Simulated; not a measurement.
System: bcc Cs. Method: PBE (plane waves, PAW).

Settings: plane-wave cutoff 520 eV, 16×16×16 k mesh, Fermi–Dirac smearing 0.048 eV (set by the program), scalar-relativistic PAW data made under PBE.

The cell has the measured lattice: a = b = c = 6.162 Å, α = β = γ = 90.00°.

### Question
Estimate the elastic constant C12, elastic constant C11, polycrystal shear modulus (Hill average), Poisson ratio, Young modulus and elastic constant C44 that the calculation returns.

### Answer

* **elastic constant C12**: 1.85 GPa
* **elastic constant C11**: 2.17 GPa
* **polycrystal shear modulus (Hill average)**: 0.62 GPa
* **Poisson ratio**: 0.357
* **Young modulus**: 1.7 GPa
* **elastic constant C44**: 1.37 GPa

Measured, for comparison: elastic constant C12 2.16 GPa, elastic constant C11 2.6 GPa, elastic constant C44 1.6 GPa (temperature not stated, not corrected to a static lattice; as tabulated in arXiv:1601.06701). Computed (rounded) less measured: elastic constant C12 -14 %, elastic constant C11 -17 %, elastic constant C44 -14 %.

Note: the cell is the measured one, not relaxed at this level, but its computed stress is only about 0.001 GPa, too little to matter for the stiffness.

Elastic constants are with the ions relaxed.

Spin–orbit coupling is not included.

Computed values are for the static lattice.

It cost very roughly 4 core-minutes of CPU time.
